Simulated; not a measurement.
# AlH₃ (singlet): the correlation ladder, aug-cc-pVDZ

How much of the correlation energy of AlH₃ (singlet) does each wave-function method recover here?

Program: an electronic-structure code, Gaussian basis. Level of theory: aug-cc-pVDZ, core rule «outside noble gas», up to 5 orbitals frozen. These are calculated values, not measurements.

To be run: UHF; CCSD(T) on RHF; CCSD(T) on UHF; BCCD(T) on RHF; CISD; CCSDT(Q) on RHF; CCSDT(Q) on UHF; CCSDTQ on RHF; CASSCF and MRCISD+Q, 6 electrons in 7 orbitals; CASSCF and MRCISD+Q(relaxed), 6 electrons in 7 orbitals; CASSCF and NEVPT2, 6 electrons in 7 orbitals; Full CI.

14 further runs of the same task are left out: 7 for a known fault of the program, 1 that didn't finish, 6 set aside as unsound or not needed.

**1. The geometry**

The geometry is a PBE0/def2-TZVP stationary point (not a proven minimum) of the parent state, kept for this charge and spin.

4 atoms, charge 0, spin multiplicity 1.

Atoms are counted from 1 here; the program's logs count them from 0.

Bond lengths: Al1–H2 1.590 Å, Al1–H3 1.843 Å, Al1–H4 1.843 Å, H3–H4 0.841 Å. Angles: H2–Al1–H3 101.8°, H2–Al1–H4 101.8°, H3–Al1–H4 26.4°, Al1–H3–H4 76.8°, Al1–H4–H3 76.8°.

In the tables R marks a restricted determinant and U an unrestricted one; 'valence' is the active space of 6 electrons in 7 orbitals; energies count from the table's Hartree-Fock row.

**2. UHF**

Contents of in.yaml:

```yaml
crystal:
  periodic: [false, false, false]
  atoms:
    - {symbol: Al, position_ang: [0.000000, 0.074413, -0.095633]}
    - {symbol: H, position_ang: [0.000000, -1.372409, -0.753982]}
    - {symbol: H, position_ang: [0.420650, -0.309773, 1.656991]}
    - {symbol: H, position_ang: [-0.420650, -0.309773, 1.656991]}
basis:
  gaussian: {orbitals: aug-cc-pVDZ}
magnetization: {spin_polarized: true, initial_magnetization: 0}
hamiltonian: {xc: hf}
output: {orbitals: {seedname: orbitals}}
```

Started as:

```
$ dft run in.yaml --threads 1 --pin off --events-out ev --progress --plain --max-ram 3968MiB --backend cpu
```

The log of the run:

```text
Functional definition: HF
  name "HF"
  cite "Fock, Z. Phys. 61, 126 (1930) doi:10.1007/BF01340294"
  parent pbe
  exchange = exact_x
  correlation = 0
627 factors; their error is unknown
mean field evaluation 1: about -6625.8885 eV, gradient 6.9e0 eV
mean field evaluation 2: about -6626.4581 eV, gradient 1.6e0 eV
mean field evaluation 4: about -6626.5137 eV, gradient 1.2e-1 eV
mean field evaluation 8: about -6626.7582 eV, gradient 9.6e-5 eV
mean field evaluation 16: about -6627.1110 eV, gradient 9.1e-2 eV
mean field evaluation 32: about -6626.8017 eV, gradient 1.1e0 eV
mean field evaluation 64: about -6626.5087 eV, gradient 7.3e-1 eV
mean field -6627.11149894 eV, -243.5418555684 hartree, gradient 3.3e-5 eV, S^2 0.707259; 5 other end points of the search recorded, 0 dependent functions left out
reference -6627.11149894 eV, -243.5418555684 hartree; 8, 8 occupied and 46, 46 virtual orbitals, 627 factors
Total energy: -6627.11149894 eV, -243.5418555684 hartree
```

Wall time 0.61 s (1 thread of AMD EPYC 7R13, shared host).

From the report: ⟨S²⟩ of the determinant 0.707 (pure singlet: 0.00). The determinant is far from a pure spin state, so its energy mixes those of several spin states (harmless only where they are near-degenerate, as at dissociation).

The unrestricted solution breaks the spin symmetry, so the restricted determinant is unstable here.

**3. CCSD(T) on RHF**

in.yaml: that of step 2 with these lines changed.

```diff
@@ -9,4 +9,4 @@
   gaussian: {orbitals: aug-cc-pVDZ}
-magnetization: {spin_polarized: true, initial_magnetization: 0}
-hamiltonian: {xc: hf}
-output: {orbitals: {seedname: orbitals}}
+magnetization: {spin_polarized: false}
+correlation: {method: ccsd_t, electrons: outside_noble_gas}
+output: {forces: true}
```

Launched as before.

The log of the run, shortened:

```text
Functional definition: HF
  name "HF"
  cite "Fock, Z. Phys. 61, 126 (1930) doi:10.1007/BF01340294"
  parent pbe
[...]
524 factors; integrals over basis functions are off by at most 5.0e-4 eV
[...]
mean field -6626.75867550 eV, -243.5288895463 hartree, gradient 9.4e-7 eV, S^2 0.000000; 0 other end points of the search recorded, 0 dependent functions left out; unrestricted orbitals would lower it
5 core orbitals not correlated: weight in the atoms' cores, before any rotation towards them, 1.000 or more for the frozen orbitals, at most 0.000 for the correlated occupied ones
reference -6626.75867550 eV, -243.5288895463 hartree; 3, 3 occupied and 46, 46 virtual orbitals, 524 factors
second order -2.40846901 eV of doubles, -0.00000000 eV of singles
cycle   1  -2.96337036 eV  change   -5.5e-1 eV  update   7.3e-2
[...]
cycle  12  -3.24999627 eV  change   -1.6e-6 eV  update   9.7e-7
perturbative correction -0.06080695 eV, -0.0022346141 hartree
[...]
Total energy: -6630.06947872 eV, -243.6505593206 hartree
Atom 0 at     0.000000     0.074413    -0.095633 Å, force     0.000000     2.231563    -2.861721 eV/Å
Atom 1 at     0.000000    -1.372409    -0.753982 Å, force     0.000000    -0.985319     0.410375 eV/Å
Atom 2 at     0.420650    -0.309773     1.656991 Å, force    -2.236421    -0.623122     1.225673 eV/Å
Atom 3 at    -0.420650    -0.309773     1.656991 Å, force     2.236421    -0.623122     1.225673 eV/Å
Dipole moment:     0.000000    -0.217584     0.521152 e Å
```

Wall time 1.2 s (1 thread of AMD EPYC 7R13, shared host).

From the report: correlation -3.3108 eV; T1 0.015; largest double amplitude 0.10.

**4. CCSD(T) on UHF**

in.yaml: that of step 3 with these lines changed.

```diff
@@ -9,3 +9,3 @@
   gaussian: {orbitals: aug-cc-pVDZ}
-magnetization: {spin_polarized: false}
+magnetization: {spin_polarized: true, initial_magnetization: 0}
 correlation: {method: ccsd_t, electrons: outside_noble_gas}
```

Launched as before.

The log of the run, shortened:

```text
Functional definition: HF
  name "HF"
  cite "Fock, Z. Phys. 61, 126 (1930) doi:10.1007/BF01340294"
  parent pbe
[...]
524 factors; integrals over basis functions are off by at most 5.0e-4 eV
[...]
mean field -6627.11193434 eV, -243.5418715690 hartree, gradient 4.1e-6 eV, S^2 0.707261; 10 other end points of the search recorded, 0 dependent functions left out
determinant -6627.11193434 eV, -243.5418715690 hartree, with singles and doubles -6629.94621211 eV, -243.6460293562 hartree
determinant -6626.42988579 eV, -243.5168067473 hartree, with singles and doubles -6629.34742291 eV, -243.6240242588 hartree
determinant -6626.75867550 eV, -243.5288895463 hartree, with singles and doubles -6630.05646656 eV, -243.6500811324 hartree
5 core orbitals not correlated: weight in the atoms' cores, before any rotation towards them, 1.000 or more for the frozen orbitals, at most 0.000 for the correlated occupied ones
reference -6627.11193434 eV, -243.5418715690 hartree; 3, 3 occupied and 46, 46 virtual orbitals, 524 factors
second order -2.03607934 eV of doubles, -0.00000000 eV of singles
cycle   1  -2.80739364 eV  change   -1.3e-1 eV  update   2.4e-2
[...]
cycle  20  -2.87805749 eV  change    1.7e-7 eV  update   3.2e-7
perturbative correction -0.06286060 eV, -0.0023100843 hartree
[...]
Total energy: -6630.05285242 eV, -243.6499483151 hartree
Atom 0 at     0.000000     0.074413    -0.095633 Å, force    -0.000001     2.279841    -2.920215 eV/Å
Atom 1 at     0.000000    -1.372409    -0.753982 Å, force     0.000001    -1.005196     0.423755 eV/Å
Atom 2 at     0.420650    -0.309773     1.656991 Å, force    -2.282019    -0.637323     1.248230 eV/Å
Atom 3 at    -0.420650    -0.309773     1.656991 Å, force     2.282019    -0.637323     1.248230 eV/Å
Dipole moment:     0.000000    -0.226563     0.528191 e Å
```

It took 4.9 s on 1 thread of AMD EPYC 7R13, shared host.

From the report: ⟨S²⟩ of the determinant 0.707 (pure singlet: 0.00); correlation -2.9409 eV; T1 0.118; largest double amplitude 0.09. The determinant is far from a pure spin state, so its energy mixes those of several spin states (harmless only where they are near-degenerate, as at dissociation).

**5. BCCD(T) on RHF**

in.yaml: that of step 4 with these lines changed.

```diff
@@ -9,4 +9,3 @@
   gaussian: {orbitals: aug-cc-pVDZ}
-magnetization: {spin_polarized: true, initial_magnetization: 0}
-correlation: {method: ccsd_t, electrons: outside_noble_gas}
-output: {forces: true}
+magnetization: {spin_polarized: false}
+correlation: {method: bccd_t, electrons: outside_noble_gas}
```

Same command.

The log of the run, shortened:

```text
Functional definition: HF
  name "HF"
  cite "Fock, Z. Phys. 61, 126 (1930) doi:10.1007/BF01340294"
  parent pbe
[...]
524 factors; integrals over basis functions are off by at most 5.0e-4 eV
[...]
mean field -6626.75867550 eV, -243.5288895463 hartree, gradient 9.4e-7 eV, S^2 0.000000; 0 other end points of the search recorded, 0 dependent functions left out; unrestricted orbitals would lower it
5 core orbitals not correlated: weight in the atoms' cores, before any rotation towards them, 1.000 or more for the frozen orbitals, at most 0.000 for the correlated occupied ones
reference -6626.75867550 eV, -243.5288895463 hartree; 3, 3 occupied and 46, 46 virtual orbitals, 524 factors
second order -2.40846901 eV of doubles, -0.00000000 eV of singles
cycle   1  -2.96832593 eV  change   -5.6e-1 eV  update   7.3e-2
[...]
cycle  11  -3.24780537 eV  change    1.9e-6 eV  update   3.0e-6
perturbative correction -0.06272381 eV, -0.0023050577 hartree
Total energy: -6630.06920468 eV, -243.6505492497 hartree
```

Wall time 0.71 s (1 thread of AMD EPYC 7R13, shared host).

From the report: correlation -3.3105 eV; largest double amplitude 0.10.

**6. CISD**

in.yaml: that of step 5 with these lines changed.

```diff
@@ -9,3 +9,2 @@
   gaussian: {orbitals: aug-cc-pVDZ}
-magnetization: {spin_polarized: false}
-correlation: {method: bccd_t, electrons: outside_noble_gas}
+correlation: {active_space: {ras: {orbitals: [3, 0, 46], electrons: 6, max_holes: 2, max_particles: 2}, fixed_orbitals: true}}
```

Same command.

The log of the run:

```text
Functional definition: HF
  name "HF"
  cite "Fock, Z. Phys. 61, 126 (1930) doi:10.1007/BF01340294"
  parent pbe
  exchange = exact_x
  correlation = 0
524 factors; integrals over basis functions are off by at most 5.0e-4 eV
mean field evaluation 1: about -6626.1349 eV, gradient 9.7e0 eV
mean field evaluation 2: about -6626.1343 eV, gradient 9.7e0 eV
mean field evaluation 4: about -6626.7524 eV, gradient 6.1e-1 eV
mean field evaluation 8: about -6626.7587 eV, gradient 9.0e-4 eV
mean field -6626.75867550 eV, -243.5288895463 hartree, gradient 9.4e-7 eV, S^2 0.000000; 0 other end points of the search recorded, 0 dependent functions left out
reference -6626.75867550 eV, -243.5288895463 hartree; 8, 8 occupied and 46, 46 virtual orbitals, 524 factors
state -6629.82665219 eV, -243.6416356100 hartree
Total energy: -6629.82665219 eV, -243.6416356100 hartree
```

Run time: 0.64 s. Hardware: 1 thread of AMD EPYC 7R13, shared host.

From the report: 13,327 determinants.

**7. CCSDT(Q) on RHF**

in.yaml: that of step 6 with these lines changed.

```diff
@@ -9,2 +9,3 @@
   gaussian: {orbitals: aug-cc-pVDZ}
-correlation: {active_space: {ras: {orbitals: [3, 0, 46], electrons: 6, max_holes: 2, max_particles: 2}, fixed_orbitals: true}}
+magnetization: {spin_polarized: false}
+correlation: {method: ccsdt_q, electrons: outside_noble_gas}
```

The command is unchanged.

The log of the run, shortened:

```text
Functional definition: HF
  name "HF"
  cite "Fock, Z. Phys. 61, 126 (1930) doi:10.1007/BF01340294"
  parent pbe
[...]
911 factors; integrals over basis functions are off by at most 2.6e-7 eV
[...]
mean field -6626.75869716 eV, -243.5288903424 hartree, gradient 9.4e-7 eV, S^2 0.000000; 0 other end points of the search recorded, 0 dependent functions left out; unrestricted orbitals would lower it
5 core orbitals not correlated: weight in the atoms' cores, before any rotation towards them, 1.000 or more for the frozen orbitals, at most 0.000 for the correlated occupied ones
reference -6626.75869716 eV, -243.5288903424 hartree; 3, 3 occupied and 46, 46 virtual orbitals, 911 factors
second order -2.40847668 eV of doubles, -0.00000000 eV of singles
cycle   1  -2.96336587 eV  change   -5.5e-1 eV  update   7.6e-2
[...]
cycle  16  -3.32872811 eV  change    1.6e-7 eV  update   2.5e-7
perturbative correction -0.00258112 eV, -0.0000948543 hartree
Total energy: -6630.09000639 eV, -243.6513136983 hartree
```

It took 4 s on 1 thread of AMD EPYC 7R13, shared host.

From the report: correlation -3.3313 eV; T1 0.015; largest double amplitude 0.12.

**8. CCSDT(Q) on UHF**

in.yaml: that of step 7 with these lines changed.

```diff
@@ -9,3 +9,3 @@
   gaussian: {orbitals: aug-cc-pVDZ}
-magnetization: {spin_polarized: false}
+magnetization: {spin_polarized: true, initial_magnetization: 0}
 correlation: {method: ccsdt_q, electrons: outside_noble_gas}
```

Launched as before.

The log of the run, shortened:

```text
Functional definition: HF
  name "HF"
  cite "Fock, Z. Phys. 61, 126 (1930) doi:10.1007/BF01340294"
  parent pbe
[...]
911 factors; integrals over basis functions are off by at most 2.6e-7 eV
[...]
mean field -6627.11195657 eV, -243.5418723860 hartree, gradient 4.6e-6 eV, S^2 0.707261; 10 other end points of the search recorded, 0 dependent functions left out
determinant -6627.11195657 eV, -243.5418723860 hartree, with singles and doubles -6629.94623376 eV, -243.6460301517 hartree
determinant -6626.42990771 eV, -243.5168075530 hartree, with singles and doubles -6629.34744687 eV, -243.6240251393 hartree
determinant -6626.75869716 eV, -243.5288903424 hartree, with singles and doubles -6630.05649288 eV, -243.6500820995 hartree
5 core orbitals not correlated: weight in the atoms' cores, before any rotation towards them, 1.000 or more for the frozen orbitals, at most 0.000 for the correlated occupied ones
reference -6627.11195657 eV, -243.5418723860 hartree; 3, 3 occupied and 46, 46 virtual orbitals, 911 factors
second order -2.03608445 eV of doubles, -0.00000000 eV of singles
cycle   1  -2.51315421 eV  change   -4.8e-1 eV  update   6.8e-2
[...]
cycle  30  -2.97423475 eV  change   -3.0e-7 eV  update   1.0e-7
perturbative correction -0.00381130 eV, -0.0001400628 hartree
Total energy: -6630.09000262 eV, -243.6513135597 hartree
```

It took 30 s on 1 thread of AMD EPYC 7R13, shared host; peak memory 0.38 GiB.

From the report: ⟨S²⟩ of the determinant 0.707 (pure singlet: 0.00); correlation -2.9780 eV; T1 0.161; largest double amplitude 0.14. The determinant is far from a pure spin state, so its energy mixes those of several spin states (harmless only where they are near-degenerate, as at dissociation).

**9. CCSDTQ on RHF**

in.yaml: that of step 8 with these lines changed.

```diff
@@ -9,3 +9,3 @@
   gaussian: {orbitals: aug-cc-pVDZ}
-magnetization: {spin_polarized: true, initial_magnetization: 0}
-correlation: {method: ccsdt_q, electrons: outside_noble_gas}
+magnetization: {spin_polarized: false}
+correlation: {method: ccsdtq, electrons: outside_noble_gas}
```

Started as:

```
$ dft run in.yaml --threads 2 --pin off --events-out ev --progress --plain --max-ram 47616MiB --backend cuda --devices 0, --max-vram 37GiB
```

The log of the run, shortened:

```text
Functional definition: HF
  name "HF"
  cite "Fock, Z. Phys. 61, 126 (1930) doi:10.1007/BF01340294"
  parent pbe
[...]
911 factors; integrals over basis functions are off by at most 2.6e-7 eV
[...]
mean field -6626.75869716 eV, -243.5288903424 hartree, gradient 9.4e-7 eV, S^2 0.000000; 0 other end points of the search recorded, 0 dependent functions left out; unrestricted orbitals would lower it
5 core orbitals not correlated: weight in the atoms' cores, before any rotation towards them, 1.000 or more for the frozen orbitals, at most 0.000 for the correlated occupied ones
reference -6626.75869716 eV, -243.5288903424 hartree; 3, 3 occupied and 46, 46 virtual orbitals, 911 factors
second order -2.40847668 eV of doubles, -0.00000000 eV of singles
cycle   1  -2.96336774 eV  change   -5.5e-1 eV  update   7.6e-2
[...]
cycle  16  -3.33191145 eV  change    7.2e-7 eV  update   5.2e-7
Total energy: -6630.09060861 eV, -243.6513358297 hartree
```

Run time: 7.5 s. Hardware: 1 × H100 (card shared with other runs) with 2 threads of AMD EPYC 7R13, shared host; peak host memory 0.83 GiB.

From the report: correlation -3.3319 eV; T1 0.015; largest double amplitude 0.12.

**10. CASSCF and MRCISD+Q, 6 electrons in 7 orbitals**

in.yaml: that of step 9 with these lines changed.

```diff
@@ -9,3 +9,2 @@
   gaussian: {orbitals: aug-cc-pVDZ}
-magnetization: {spin_polarized: false}
-correlation: {method: ccsdtq, electrons: outside_noble_gas}
+correlation: {method: fic_mrcisd_q, electrons: outside_noble_gas, active_space: {window: {electrons: 6, orbitals: 7}, shells: [{species: Al, l: s, shell: 3}, {species: Al, l: p, shell: 3}, {species: H, l: s, shell: 1}]}}
```

Started as:

```
$ dft run in.yaml --threads 1 --pin off --events-out ev --progress --plain --max-ram 3968MiB --backend cpu
```

The log of the run, shortened:

```text
Functional definition: HF
  name "HF"
  cite "Fock, Z. Phys. 61, 126 (1930) doi:10.1007/BF01340294"
  parent pbe
[...]
911 factors; integrals over basis functions are off by at most 2.6e-7 eV
[...]
mean field -6626.75869716 eV, -243.5288903424 hartree, gradient 9.4e-7 eV, S^2 0.000000; 0 other end points of the search recorded, 0 dependent functions left out; unrestricted orbitals would lower it
reference -6626.75869716 eV, -243.5288903424 hartree; 8, 8 occupied and 46, 46 virtual orbitals, 911 factors
state -6628.55189581 eV, -243.5947891771 hartree
contracted CI cycle   1: correlation 0.00000000 eV, 0.0000000000 hartree, residual 9.03e0 eV
contracted CI cycle   2: correlation -1.39719385 eV, -0.0513459271 hartree, residual 1.90e0 eV
contracted CI cycle   3: correlation -1.46720129 eV, -0.0539186527 hartree, residual 5.44e-1 eV
contracted CI cycle   4: correlation -1.47278478 eV, -0.0541238422 hartree, residual 1.54e-1 eV
contracted CI cycle   5: correlation -1.47325681 eV, -0.0541411892 hartree, residual 5.33e-2 eV
contracted CI cycle   6: correlation -1.47331396 eV, -0.0541432894 hartree, residual 1.71e-2 eV
contracted CI cycle   7: correlation -1.47331998 eV, -0.0541435107 hartree, residual 5.82e-3 eV
contracted CI cycle   8: correlation -1.47332067 eV, -0.0541435360 hartree, residual 1.87e-3 eV
contracted CI cycle   9: correlation -1.47332074 eV, -0.0541435386 hartree, residual 6.09e-4 eV
state -6628.55189581 eV, -243.5947891771 hartree; corrected -6630.07964591 eV, -243.6509329576 hartree
Total energy: -6630.07964591 eV, -243.6509329576 hartree
Checks for a lower state left out: starts, orbital_swaps
```

Wall time 2 s (1 thread of AMD EPYC 7R13, shared host).

From the report: 625 determinants; active occupations 1.98, 1.97, 1.84, 0.12, 0.04, 0.03, 0.02.

**11. CASSCF and MRCISD+Q(relaxed), 6 electrons in 7 orbitals**

Contents of in.yaml:

```yaml
crystal:
  periodic: [false, false, false]
  atoms:
    - {symbol: Al, position_ang: [0.000000, 0.074413, -0.095633]}
    - {symbol: H, position_ang: [0.000000, -1.372409, -0.753982]}
    - {symbol: H, position_ang: [0.420650, -0.309773, 1.656991]}
    - {symbol: H, position_ang: [-0.420650, -0.309773, 1.656991]}
basis:
  gaussian: {orbitals: aug-cc-pVDZ}
correlation: {method: fic_mrcisd_q_relaxed, electrons: outside_noble_gas, active_space: {window: {electrons: 6, orbitals: 7}, shells: [{species: Al, l: s, shell: 3}, {species: Al, l: p, shell: 3}, {species: H, l: s, shell: 1}]}}
```

Same command.

The log of the run, shortened:

```text
Functional definition: HF
  name "HF"
  cite "Fock, Z. Phys. 61, 126 (1930) doi:10.1007/BF01340294"
  parent pbe
[...]
911 factors; integrals over basis functions are off by at most 2.6e-7 eV
[...]
mean field -6626.75869716 eV, -243.5288903424 hartree, gradient 9.4e-7 eV, S^2 0.000000; 0 other end points of the search recorded, 0 dependent functions left out; unrestricted orbitals would lower it
reference -6626.75869716 eV, -243.5288903424 hartree; 8, 8 occupied and 46, 46 virtual orbitals, 911 factors
state -6628.55189581 eV, -243.5947891771 hartree
contracted CI cycle   1: correlation 0.00000000 eV, 0.0000000000 hartree, residual 9.03e0 eV
contracted CI cycle   2: correlation -1.39719385 eV, -0.0513459271 hartree, residual 2.07e0 eV
contracted CI cycle   3: correlation -1.47893349 eV, -0.0543498035 hartree, residual 8.16e-1 eV
[...]
contracted CI cycle   5: correlation -1.49465367 eV, -0.0549275093 hartree, residual 1.57e-1 eV
contracted CI cycle   6: correlation -1.49523155 eV, -0.0549487459 hartree, residual 7.91e-2 eV
contracted CI cycle   7: correlation -1.49537095 eV, -0.0549538690 hartree, residual 3.88e-2 eV
contracted CI cycle   8: correlation -1.49540491 eV, -0.0549551167 hartree, residual 2.17e-2 eV
contracted CI cycle   9: correlation -1.49541684 eV, -0.0549555551 hartree, residual 1.17e-2 eV
contracted CI cycle  10: correlation -1.49542019 eV, -0.0549556783 hartree, residual 6.02e-3 eV
contracted CI cycle  11: correlation -1.49542104 eV, -0.0549557094 hartree, residual 3.17e-3 eV
contracted CI cycle  12: correlation -1.49542124 eV, -0.0549557168 hartree, residual 1.41e-3 eV
contracted CI cycle  13: correlation -1.49542128 eV, -0.0549557184 hartree, residual 6.36e-4 eV
state -6628.55189581 eV, -243.5947891771 hartree; corrected -6630.10475036 eV, -243.6518555294 hartree
Total energy: -6630.10475036 eV, -243.6518555294 hartree
Checks for a lower state left out: starts, orbital_swaps
```

It took 2.4 s on 1 thread of AMD EPYC 7R13, shared host.

From the report: 625 determinants; active occupations 1.98, 1.97, 1.84, 0.12, 0.04, 0.03, 0.02.

(Part 1 of 2 ends here.)
